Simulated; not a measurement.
# SiH5 (doublet): correlated methods under varied settings at distance Si1–H5 along a hydrogen transfer = 1.485 Å

What do other methods and options give for SiH5 (doublet) at this geometry, and how long do they take?

The runs use an electronic-structure code, Gaussian basis; the settings change from run to run.

13 further runs of the same task are left out: 2 that didn't finish, 11 set aside as unsound or not needed.

## Step 1: The system

The geometry derives from fragments relaxed apart (PBE0/def2-TZVP) and kept rigid, so it is no stationary point. A hydrogen atom is moved between rigid fragments.

6 atoms, charge 0, spin multiplicity 2.

Atoms are counted from 1 here; the program's logs count them from 0.

Bond lengths: Si1–H2 1.485 Å, Si1–H3 1.485 Å, Si1–H4 1.485 Å, Si1–H5 1.485 Å. Angles: H2–Si1–H3 109.5°, H2–Si1–H4 109.5°, H2–Si1–H5 109.5°, H3–Si1–H4 109.5°, H3–Si1–H5 109.5°, H4–Si1–H5 109.5°.

## Step 2: NEVPT4(SD)(9,6)/6-31G

in.yaml

```yaml
crystal:
  periodic: [false, false, false]
  atoms:
    - {symbol: Si, position_ang: [-0.087025, 0.000000, 0.000000]}
    - {symbol: H, position_ang: [-0.581896, 1.399708, 0.000000]}
    - {symbol: H, position_ang: [-0.581896, -0.699854, 1.212183]}
    - {symbol: H, position_ang: [-0.581896, -0.699854, -1.212183]}
    - {symbol: H, position_ang: [1.397590, 0.000000, 0.000000]}
    - {symbol: H, position_ang: [2.772975, 0.000000, 0.000000]}
basis:
  gaussian: {orbitals: 6-31G}
magnetization: {spin_polarized: false, initial_magnetization: 1}
correlation: {method: fic_nevpt4_sd, electrons: all, active_space: {window: {electrons: 9, orbitals: 6}, states: [{multiplicity: 2, weights: [0.5, 0.5, 0.5, 0.5]}, {multiplicity: 4, weights: [1]}]}}
accuracy: high
```

Launch:

```console
dft run in.yaml --threads 1 --pin off --events-out ev --progress --plain --max-ram 2393MiB
```

Standard output:

```text
Functional definition: HF
  name "HF"
  cite "Fock, Z. Phys. 61, 126 (1930) doi:10.1007/BF01340294"
  parent pbe
  exchange = exact_x
  correlation = 0
537 factors; integrals over basis functions are off by at most 4.5e-9 eV
mean field evaluation 1: about -7935.4453 eV, gradient 8.5e0 eV
mean field evaluation 2: about -7935.4495 eV, gradient 8.5e0 eV
mean field evaluation 4: about -7936.3694 eV, gradient 6.5e-1 eV
mean field evaluation 8: about -7936.3757 eV, gradient 9.1e-6 eV
mean field -7936.37567467 eV, -291.6564265754 hartree, gradient 4.9e-8 eV, S^2 0.750000; 0 other end points of the search recorded, 0 dependent functions left out
reference -7936.37567467 eV, -291.6564265754 hartree; 10, 9 occupied and 13, 14 virtual orbitals, 537 factors
state -7936.11466820 eV, -291.6468347647 hartree
state -7928.08312037 eV, -291.3516808260 hartree
state -7927.69715850 eV, -291.3374969889 hartree
state -7927.15970651 eV, -291.3177459924 hartree
state -7936.11466820 eV, -291.6468347647 hartree; corrected -7938.76168354 eV, -291.7441107842 hartree
state -7928.08312037 eV, -291.3516808260 hartree; corrected -7931.55761722 eV, -291.4793662298 hartree
state -7927.69715850 eV, -291.3374969889 hartree; corrected -7930.72686434 eV, -291.4488366247 hartree
state -7927.15970651 eV, -291.3177459924 hartree; corrected -7930.82727968 eV, -291.4525268205 hartree
state -7926.98830988 eV, -291.3114472823 hartree
state -7926.98830988 eV, -291.3114472823 hartree; corrected -7929.57776535 eV, -291.4066080157 hartree
Total energy: -7931.83816258 eV, -291.4896760818 hartree
```

It took 1.6 s on 1 thread of Intel Xeon 6975P-C, shared host.

From the report: 90 determinants; active occupations (of the averaged states) 2.00, 2.00, 1.81, 1.47, 1.20, 0.53.

## Step 3: BCCD/def2-mTZVP

in.yaml

```yaml
crystal:
  periodic: [false, false, false]
  atoms:
    - {symbol: Si, position_ang: [-0.087025, 0.000000, 0.000000]}
    - {symbol: H, position_ang: [-0.581896, 1.399708, 0.000000]}
    - {symbol: H, position_ang: [-0.581896, -0.699854, 1.212183]}
    - {symbol: H, position_ang: [-0.581896, -0.699854, -1.212183]}
    - {symbol: H, position_ang: [1.397590, 0.000000, 0.000000]}
    - {symbol: H, position_ang: [2.772975, 0.000000, 0.000000]}
basis:
  gaussian: {orbitals: def2-mTZVP, point_charges: [{charge: 1.00, position_ang: [7.341, 0.550, -0.652]}]}
magnetization: {spin_polarized: true, initial_magnetization: 1}
hamiltonian: {xc: {name: r2SCAN}}
correlation: {method: bccd, electrons: all}
scf: {lower_state_search: light}
```

The command is unchanged.

Standard output, cut to the lines that bear on the results:

```text
Functional definition: r2SCAN
  name "r2SCAN"
  cite "Furness, Kaplan, Ning, Perdew & Sun, J. Phys. Chem. Lett. 11, 8208 (2020) doi:10.1021/acs.jpclett.0c02405"
  cite "Furness, Kaplan, Ning, Perdew & Sun, J. Phys. Chem. Lett. 11, 9248 (2020) doi:10.1021/acs.jpclett.0c03077"
  parent r2scan
[...]
366 factors; integrals over basis functions are off by at most 7.5e-4 eV
[...]
mean field -7955.09665383 eV, -292.3444098700 hartree, gradient 8.5e-6 eV, S^2 0.754870; 0 other end points of the search recorded, 0 dependent functions left out
reference -7938.03080292 eV, -291.7172514168 hartree; 10, 9 occupied and 27, 28 virtual orbitals, 366 factors
second order -3.46469827 eV of doubles, -0.22702039 eV of singles
cycle   1  -4.06764780 eV  change   -3.8e-1 eV  update   5.1e-2
[...]
cycle   8  -4.26423876 eV  change   -7.6e-6 eV  update   2.1e-5
Total energy: -7942.29504168 eV, -291.8739593007 hartree
```

It took 2 s on 1 thread of Intel Xeon 6975P-C, shared host.

From the report: ⟨S²⟩ of the determinant 0.755 (pure doublet: 0.75); correlation -4.2642 eV; largest double amplitude 0.04.

## Step 4: CCSD(T)/6-31G

in.yaml, as its differences from that of step 3:

```diff
@@ -10,6 +10,5 @@
 basis:
-  gaussian: {orbitals: def2-mTZVP, point_charges: [{charge: 1.00, position_ang: [7.341, 0.550, -0.652]}]}
-magnetization: {spin_polarized: true, initial_magnetization: 1}
-hamiltonian: {xc: {name: r2SCAN}}
-correlation: {method: bccd, electrons: all}
-scf: {lower_state_search: light}
+  gaussian: {orbitals: 6-31G}
+magnetization: {spin_polarized: false, initial_magnetization: 1}
+hamiltonian: {xc: {name: B3LYP}}
+correlation: {method: ccsd_t, electrons: all}
```

Same command.

Standard output, cut to the lines that bear on the results:

```text
Functional definition: B3LYP
  name "B3LYP"
  cite "Stephens, Devlin, Chabalowski & Frisch, J. Phys. Chem. 98, 11623 (1994) doi:10.1021/j100096a001"
  cite "Becke, Phys. Rev. A 38, 3098 (1988) doi:10.1103/PhysRevA.38.3098"
  cite "Lee, Yang & Parr, Phys. Rev. B 37, 785 (1988) doi:10.1103/PhysRevB.37.785"
  cite "Vosko, Wilk & Nusair, Can. J. Phys. 58, 1200 (1980) doi:10.1139/p80-159"
[...]
300 factors; integrals over basis functions are off by at most 3.9e-4 eV
[...]
mean field -7955.17788087 eV, -292.3473949087 hartree, gradient 5.1e-6 eV, S^2 0.750000; 0 other end points of the search recorded, 0 dependent functions left out
[...]
reference -7936.12193303 eV, -291.6471017421 hartree; 10, 9 occupied and 13, 14 virtual orbitals, 300 factors
second order -1.92237672 eV of doubles, -0.22318884 eV of singles
cycle   1  -2.55722294 eV  change   -4.1e-1 eV  update   5.0e-2
[...]
cycle   9  -2.74930403 eV  change    9.4e-6 eV  update   8.2e-6
perturbative correction -0.02978583 eV, -0.0010946090 hartree
Total energy: -7938.90102289 eV, -291.7492314107 hartree
```

Wall time 0.69 s (1 thread of Intel Xeon 6975P-C, shared host).

From the report: correlation -2.7791 eV; T1 0.014; largest double amplitude 0.04. The orbitals are Kohn-Sham ones, so correlation energy and T1 don't compare with those on Hartree-Fock orbitals.

## Step 5: BCCD(T) on ROHF/def2-SVP

in.yaml, as its differences from that of step 4:

```diff
@@ -10,5 +10,4 @@
 basis:
-  gaussian: {orbitals: 6-31G}
+  gaussian: {orbitals: def2-SVP, point_charges: [{charge: 0.50, position_ang: [5.592, 0.766, 0.524]}]}
 magnetization: {spin_polarized: false, initial_magnetization: 1}
-hamiltonian: {xc: {name: B3LYP}}
-correlation: {method: ccsd_t, electrons: all}
+correlation: {method: bccd_t, electrons: valence}
```

The command is unchanged.

Standard output, cut to the lines that bear on the results:

```text
Functional definition: HF
  name "HF"
  cite "Fock, Z. Phys. 61, 126 (1930) doi:10.1007/BF01340294"
  parent pbe
[...]
426 factors; integrals over basis functions are off by at most 1.2e-3 eV
[...]
mean field -7935.89074746 eV, -291.6386058294 hartree, gradient 1.6e-6 eV, S^2 0.750000; 0 other end points of the search recorded, 0 dependent functions left out
[...]
5 core orbitals not correlated: weight in the atoms' cores, before any rotation towards them, 1.000 or more for the frozen orbitals, at most 0.000 for the correlated occupied ones
reference -7935.89074746 eV, -291.6386058294 hartree; 5, 4 occupied and 33, 34 virtual orbitals, 426 factors
second order -3.27240370 eV of doubles, -0.02929151 eV of singles
cycle   1  -3.94147889 eV  change   -6.4e-1 eV  update   5.7e-2
[...]
cycle  10  -4.16594323 eV  change   -5.3e-6 eV  update   5.5e-6
perturbative correction -0.07549795 eV, -0.0027744984 hartree
Total energy: -7940.13218864 eV, -291.7944759176 hartree
```

Run time: 0.69 s. Hardware: 1 thread of Intel Xeon 6975P-C, shared host.

From the report: correlation -4.2414 eV; largest double amplitude 0.04.

## Step 6: MRCISD+Q(relaxed)(1,2)/6-31G

in.yaml, as its differences from that of step 5:

```diff
@@ -10,4 +10,4 @@
 basis:
-  gaussian: {orbitals: def2-SVP, point_charges: [{charge: 0.50, position_ang: [5.592, 0.766, 0.524]}]}
+  gaussian: {orbitals: 6-31G}
 magnetization: {spin_polarized: false, initial_magnetization: 1}
-correlation: {method: bccd_t, electrons: valence}
+correlation: {method: fic_mrcisd_q_relaxed, electrons: all, active_space: {window: {electrons: 1, orbitals: 2}}}
```

Launched as before.

Standard output, cut to the lines that bear on the results:

```text
Functional definition: HF
  name "HF"
  cite "Fock, Z. Phys. 61, 126 (1930) doi:10.1007/BF01340294"
  parent pbe
[...]
300 factors; integrals over basis functions are off by at most 3.9e-4 eV
[...]
mean field -7936.37551390 eV, -291.6564206673 hartree, gradient 1.4e-6 eV, S^2 0.750000; 0 other end points of the search recorded, 0 dependent functions left out
reference -7936.37551390 eV, -291.6564206673 hartree; 10, 9 occupied and 13, 14 virtual orbitals, 300 factors
state -7936.37551390 eV, -291.6564206673 hartree
contracted CI cycle   1: correlation 0.00000000 eV, 0.0000000000 hartree, residual 1.15e1 eV
contracted CI cycle   2: correlation -2.30558353 eV, -0.0847286318 hartree, residual 2.34e0 eV
contracted CI cycle   3: correlation -2.38700884 eV, -0.0877209568 hartree, residual 6.54e-1 eV
contracted CI cycle   4: correlation -2.39363206 eV, -0.0879643558 hartree, residual 1.24e-1 eV
contracted CI cycle   5: correlation -2.39406974 eV, -0.0879804402 hartree, residual 5.33e-2 eV
contracted CI cycle   6: correlation -2.39412792 eV, -0.0879825783 hartree, residual 1.63e-2 eV
contracted CI cycle   7: correlation -2.39413365 eV, -0.0879827888 hartree, residual 5.02e-3 eV
contracted CI cycle   8: correlation -2.39413419 eV, -0.0879828086 hartree, residual 1.62e-3 eV
state -7936.37551390 eV, -291.6564206673 hartree; corrected -7938.91457735 eV, -291.7497295281 hartree
WARN: 1 active orbitals are nearly empty or full. The corrections depend on them more than the energy does, and are more stable in an active space without them
Total energy: -7938.91457735 eV, -291.7497295281 hartree
```

Wall time 0.33 s (1 thread of Intel Xeon 6975P-C, shared host).

From the report: 2 determinants; active occupations 1.00, 0.00. The report marks this result as in doubt.

## Step 7: BCCD on UHF/STO-3G

in.yaml, as its differences from that of step 6:

```diff
@@ -10,4 +10,4 @@
 basis:
-  gaussian: {orbitals: 6-31G}
-magnetization: {spin_polarized: false, initial_magnetization: 1}
-correlation: {method: fic_mrcisd_q_relaxed, electrons: all, active_space: {window: {electrons: 1, orbitals: 2}}}
+  gaussian: {orbitals: STO-3G}
+magnetization: {spin_polarized: true, initial_magnetization: 1}
+correlation: {method: bccd, electrons: outside_noble_gas, diis_vectors: 4}
```

Same command.

Standard output, cut to the lines that bear on the results:

```text
Functional definition: HF
  name "HF"
  cite "Fock, Z. Phys. 61, 126 (1930) doi:10.1007/BF01340294"
  parent pbe
[...]
154 factors; integrals over basis functions are off by at most 3.7e-5 eV
[...]
mean field -7846.70900972 eV, -288.3612374169 hartree, gradient 2.6e-6 eV, S^2 0.757678; 0 other end points of the search recorded, 0 dependent functions left out
5 core orbitals not correlated: weight in the atoms' cores, before any rotation towards them, 1.000 or more for the frozen orbitals, at most 0.000 for the correlated occupied ones
reference -7846.70900972 eV, -288.3612374169 hartree; 5, 4 occupied and 4, 5 virtual orbitals, 154 factors
second order -1.26819058 eV of doubles, -0.00000000 eV of singles
cycle   1  -1.68684815 eV  change   -4.2e-1 eV  update   5.4e-2
[...]
cycle   9  -1.93442467 eV  change    6.8e-6 eV  update   5.2e-6
Total energy: -7848.64343439 eV, -288.4323262124 hartree
```

Wall time 0.21 s (1 thread of Intel Xeon 6975P-C, shared host).

From the report: ⟨S²⟩ of the determinant 0.758 (pure doublet: 0.75); correlation -1.9344 eV; largest double amplitude 0.07.

## Step 8: CCSDT(Q)/B on UHF/6-31G*

in.yaml, as its differences from that of step 7:

```diff
@@ -10,4 +10,5 @@
 basis:
-  gaussian: {orbitals: STO-3G}
+  gaussian: {orbitals: "6-31G*"}
 magnetization: {spin_polarized: true, initial_magnetization: 1}
-correlation: {method: bccd, electrons: outside_noble_gas, diis_vectors: 4}
+correlation: {method: ccsdt_q_b, electrons: outside_noble_gas}
+scf: {lower_state_search: off}
```

Same command.

Standard output, cut to the lines that bear on the results:

```text
Functional definition: HF
  name "HF"
  cite "Fock, Z. Phys. 61, 126 (1930) doi:10.1007/BF01340294"
  parent pbe
[...]
564 factors; integrals over basis functions are off by at most 1.6e-7 eV
[...]
mean field -7937.76424515 eV, -291.7074555996 hartree, gradient 6.0e-6 eV, S^2 0.756194; 0 other end points of the search recorded, 0 dependent functions left out
5 core orbitals not correlated: weight in the atoms' cores, before any rotation towards them, 1.000 or more for the frozen orbitals, at most 0.000 for the correlated occupied ones
reference -7937.76424515 eV, -291.7074555996 hartree; 5, 4 occupied and 19, 20 virtual orbitals, 564 factors
second order -2.27616561 eV of doubles, -0.00000000 eV of singles
cycle   1  -2.75945975 eV  change   -4.8e-1 eV  update   5.9e-2
[...]
cycle  14  -3.05753472 eV  change    9.8e-7 eV  update   3.2e-7
perturbative correction -0.00094608 eV, -0.0000347679 hartree
Total energy: -7940.82272596 eV, -291.8198526960 hartree
Checks for a lower state left out: stability, starts, cluster_reference, orbital_swaps, neighbouring_geometries, increment
```

Run time: 3.2 s. Hardware: 1 thread of Intel Xeon 6975P-C, shared host.

From the report: ⟨S²⟩ of the determinant 0.756 (pure doublet: 0.75); correlation -3.0585 eV; T1 0.014; largest double amplitude 0.04.

## Step 9: CCSDTQ on ROHF/STO-3G

in.yaml, as its differences from that of step 8:

```diff
@@ -10,5 +10,4 @@
 basis:
-  gaussian: {orbitals: "6-31G*"}
-magnetization: {spin_polarized: true, initial_magnetization: 1}
-correlation: {method: ccsdt_q_b, electrons: outside_noble_gas}
-scf: {lower_state_search: off}
+  gaussian: {orbitals: STO-3G, point_charges: [{charge: 1.00, position_ang: [6.082, -0.411, -0.146]}]}
+magnetization: {spin_polarized: false, initial_magnetization: 1}
+correlation: {method: ccsdtq, electrons: outside_noble_gas}
```

The command is unchanged.

Standard output, cut to the lines that bear on the results:

```text
Functional definition: HF
  name "HF"
  cite "Fock, Z. Phys. 61, 126 (1930) doi:10.1007/BF01340294"
  parent pbe
[...]
221 factors; integrals over basis functions are off by at most 2.6e-8 eV
[...]
mean field -7846.70491951 eV, -288.3610871045 hartree, gradient 8.2e-6 eV, S^2 0.750000; 0 other end points of the search recorded, 0 dependent functions left out
[...]
5 core orbitals not correlated: weight in the atoms' cores, before any rotation towards them, 1.000 or more for the frozen orbitals, at most 0.000 for the correlated occupied ones
reference -7846.70491951 eV, -288.3610871045 hartree; 5, 4 occupied and 4, 5 virtual orbitals, 221 factors
second order -1.28138321 eV of doubles, -0.01521832 eV of singles
cycle   1  -1.72456923 eV  change   -4.3e-1 eV  update   5.5e-2
[...]
cycle  11  -1.99478905 eV  change    4.5e-7 eV  update   7.5e-7
Total energy: -7848.69970856 eV, -288.4343942499 hartree
```

Wall time 3.3 s (1 thread of Intel Xeon 6975P-C, shared host).

From the report: correlation -1.9948 eV; T1 0.012; largest double amplitude 0.07.

## Step 10: The runs in one table

 † marks a result that the program doubts.

```csv
level,correlated,functions,energy (eV),time
"NEVPT4(SD)(9,6)/6-31G (mean of several states)",all,23,-7931.8382,1.6 s
"BCCD/def2-mTZVP (beside a point charge, on r2SCAN orbitals)",all,37,-7942.2950,2 s
CCSD(T)/6-31G (on B3LYP orbitals),all,23,-7938.9010,0.69 s
BCCD(T) on ROHF/def2-SVP (beside a point charge),valence,43,-7940.1322,0.69 s
"MRCISD+Q(relaxed)(1,2)/6-31G †",all,23,-7938.9146,0.33 s
BCCD on UHF/STO-3G,outside noble gas,14,-7848.6434,0.21 s
CCSDT(Q)/B on UHF/6-31G*,outside noble gas,29,-7940.8227,3.2 s
CCSDTQ on ROHF/STO-3G (beside a point charge),outside noble gas,14,-7848.6997,3.3 s
```

## Step 11: Results

| quantity | value |
| --- | --- |
| runs | 8 |
| quickest | BCCD on UHF/STO-3G, 0.21 s |
| slowest | CCSDTQ on ROHF/STO-3G (beside a point charge), 3.3 s |

Total energies in different bases, with other cores or another treatment of relativity can't be set against each other. CCSDTQ on ROHF/STO-3G (beside a point charge) took 16 times as long as BCCD on UHF/STO-3G; the jobs differ in more than the method.
